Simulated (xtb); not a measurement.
xtb input (GFN2-xTB):

```bash
xtb mol.xyz --gfn 2 --sp --chrg 1 --uhf 0
```
mol.xyz:
```
10

C     -0.08418987     1.42741835    -0.51191986
S      0.17718637    -0.00065284     0.57178962
C     -0.09971911    -1.42697406    -0.51036667
H     -0.09015291     2.31038628     0.12496582
H      0.77169739     1.46446615    -1.18355940
H     -1.01598597     1.32490158    -1.06155473
H     -0.11528527    -2.30913124     0.12747948
H     -1.03034786    -1.31492304    -1.06011830
H      0.75571041    -1.47406314    -1.18196043
H     -1.00716386     0.00614320     1.21983281
```

Output:

```
-----------------------------------------------------------
     |                   =====================                   |
     |                           x T B                           |
     |                   =====================                   |
     |                         S. Grimme                         |
     |          Mulliken Center for Theoretical Chemistry        |
     |                    University of Bonn                     |
      -----------------------------------------------------------

   xtb is free software: you can redistribute it and/or modify it under
   the terms of the GNU Lesser General Public License as published by
   the Free Software Foundation, either version 3 of the License, or
   (at your option) any later version.

   xtb is distributed in the hope that it will be useful,
   but WITHOUT ANY WARRANTY; without even the implied warranty of
   MERCHANTABILITY or FITNESS FOR A PARTICULAR PURPOSE.  See the
   GNU Lesser General Public License for more details.

   Cite this work as:
   * C. Bannwarth, E. Caldeweyher, S. Ehlert, A. Hansen, P. Pracht,
     J. Seibert, S. Spicher, S. Grimme, WIREs Comput. Mol. Sci., 2020, 11,
     e01493. DOI: 10.1002/wcms.1493

   for GFN2-xTB:
   * C. Bannwarth, S. Ehlert and S. Grimme., J. Chem. Theory Comput., 2019,
     15, 1652-1671. DOI: 10.1021/acs.jctc.8b01176
   for GFN1-xTB:
   * S. Grimme, C. Bannwarth, P. Shushkov, J. Chem. Theory Comput., 2017,
     13, 1989-2009. DOI: 10.1021/acs.jctc.7b00118
   for GFN0-xTB:
   * P. Pracht, E. Caldeweyher, S. Ehlert, S. Grimme, ChemRxiv, 2019, preprint.
     DOI: 10.26434/chemrxiv.8326202.v1
   for GFN-FF:
   * S. Spicher and S. Grimme, Angew. Chem. Int. Ed., 2020, 59, 15665-15673.
     DOI: 10.1002/anie.202004239

   for ALPB and GBSA implicit solvation:
   * S. Ehlert, M. Stahn, S. Spicher, S. Grimme, J. Chem. Theory Comput.,
     2021, 17, 4250-4261. DOI: 10.1021/acs.jctc.1c00471

   for ddCOSMO and CPCM-X implicit solvation:
   * M. Stahn, S. Ehlert, S. Grimme, J. Phys. Chem. A,
     2023, XX, XXXX-XXXX. DOI: 10.1021/acs.jpca.3c04382

   for DFT-D4:
   * E. Caldeweyher, C. Bannwarth and S. Grimme, J. Chem. Phys., 2017,
     147, 034112. DOI: 10.1063/1.4993215
   * E. Caldeweyher, S. Ehlert, A. Hansen, H. Neugebauer, S. Spicher,
     C. Bannwarth and S. Grimme, J. Chem. Phys., 2019, 150, 154122.
     DOI: 10.1063/1.5090222
   * E. Caldeweyher, J.-M. Mewes, S. Ehlert and S. Grimme, Phys. Chem. Chem. Phys.
     2020, 22, 8499-8512. DOI: 10.1039/D0CP00502A

   for sTDA-xTB:
   * S. Grimme and C. Bannwarth, J. Chem. Phys., 2016, 145, 054103.
     DOI: 10.1063/1.4959605

   in the mass-spec context:
   * V. Asgeirsson, C. Bauer and S. Grimme, Chem. Sci., 2017, 8, 4879.
[...]
         :::::::::::::::::::::::::::::::::::::::::::::::::::::
         ::                     SUMMARY                     ::
         :::::::::::::::::::::::::::::::::::::::::::::::::::::
         :: total energy             -10.628692186697 Eh    ::
         :: gradient norm              0.013952670959 Eh/a0 ::
         :: HOMO-LUMO gap              6.426075601389 eV    ::
         ::.................................................::
         :: SCC energy               -10.754980145968 Eh    ::
         :: -> isotropic ES            0.104735058160 Eh    ::
         :: -> anisotropic ES         -0.005838336173 Eh    ::
         :: -> anisotropic XC          0.008786485870 Eh    ::
         :: -> dispersion             -0.003555935141 Eh    ::
         :: repulsion energy           0.126287959271 Eh    ::
         :: add. restraining           0.000000000000 Eh    ::
         :: total charge               1.000000000000 e     ::
         :::::::::::::::::::::::::::::::::::::::::::::::::::::

           -------------------------------------------------
          |                Property Printout                |
           -------------------------------------------------

    * Orbital Energies and Occupations

         #    Occupation            Energy/Eh            Energy/eV
      -------------------------------------------------------------
         1        2.0000           -0.9715784             -26.4380
         2        2.0000           -0.8153112             -22.1857
         3        2.0000           -0.8023037             -21.8318
         4        2.0000           -0.7444050             -20.2563
         5        2.0000           -0.7157585             -19.4768
         6        2.0000           -0.7143601             -19.4387
         7        2.0000           -0.6884290             -18.7331
         8        2.0000           -0.6757007             -18.3868
         9        2.0000           -0.6738379             -18.3361
        10        2.0000           -0.6538629             -17.7925 (HOMO)
        11                         -0.4177089             -11.3664 (LUMO)
        12                         -0.4172931             -11.3551
        13                         -0.2958136              -8.0495
        14                         -0.2368924              -6.4462
        15                         -0.2334413              -6.3523
Note: The following floating-point exceptions are signalling: IEEE_UNDERFLOW_FLAG IEEE_DENORMAL
normal termination of xtb
        16                         -0.1632818              -4.4431
        17                         -0.0566391              -1.5412
        18                         -0.0451086              -1.2275
        19                          0.0084887               0.2310
        20                          0.0174629               0.4752
        21                          0.0417604               1.1364
       ...                                ...                  ...
        24                          0.3128167               8.5122
      -------------------------------------------------------------
                  HL-Gap            0.2361539 Eh            6.4261 eV
             Fermi-level           -0.5357859 Eh          -14.5795 eV

     #   Z          covCN         q      C6AA      α(0)
     1   6 C        3.744    -0.133    23.126     6.860
     2  16 S        2.862     0.315   128.884    19.107
     3   6 C        3.744    -0.133    23.126     6.860
     4   1 H        0.925     0.131     1.530     1.934
     5   1 H        0.925     0.128     1.552     1.948
     6   1 H        0.925     0.122     1.600     1.978
     7   1 H        0.925     0.131     1.530     1.934
     8   1 H        0.925     0.122     1.600     1.978
     9   1 H        0.925     0.128     1.552     1.948
    10   1 H        0.922     0.191     1.148     1.676

 Mol. C6AA /au·bohr⁶  :        868.263748
 Mol. C8AA /au·bohr⁸  :      25778.493308
 Mol. α(0) /au        :         46.223356

Wiberg/Mayer (AO) data.
largest (>0.10) Wiberg bond orders for each atom

 ---------------------------------------------------------------------------
     #   Z sym  total        # sym  WBO       # sym  WBO       # sym  WBO
 ---------------------------------------------------------------------------
     1   6 C    3.926 --     2 S    1.003     6 H    0.967     5 H    0.962
                             4 H    0.960
     2  16 S    3.022 --     3 C    1.003     1 C    1.003    10 H    0.934
     3   6 C    3.926 --     2 S    1.003     8 H    0.967     9 H    0.962
                             7 H    0.960
     4   1 H    0.983 --     1 C    0.960
     5   1 H    0.984 --     1 C    0.962
     6   1 H    0.985 --     1 C    0.967
     7   1 H    0.983 --     3 C    0.960
     8   1 H    0.985 --     3 C    0.967
     9   1 H    0.984 --     3 C    0.962
    10   1 H    0.964 --     2 S    0.934
 ---------------------------------------------------------------------------

Topologies differ in total number of bonds
Writing topology from bond orders to xtbtopo.mol

molecular dipole:
                 x           y           z       tot (Debye)
 q only:       -0.364       0.002       0.038
   full:       -0.523       0.003      -0.054       1.337
molecular quadrupole (traceless):
                xx          xy          yy          xz          yz          zz
 q only:       -2.797       0.035       3.746      -0.990       0.003      -0.949
  q+dip:       -1.554       0.023       2.837      -1.754       0.007      -1.282
   full:       -2.139       0.029       3.378      -1.839       0.007      -1.239

           -------------------------------------------------
          | TOTAL ENERGY              -10.628692186697 Eh   |
          | GRADIENT NORM               0.013952670959 Eh/α |
          | HOMO-LUMO GAP               6.426075601389 eV   |
           -------------------------------------------------

------------------------------------------------------------------------
------------------------------------------------------------------------
 total:
 SCF:
```
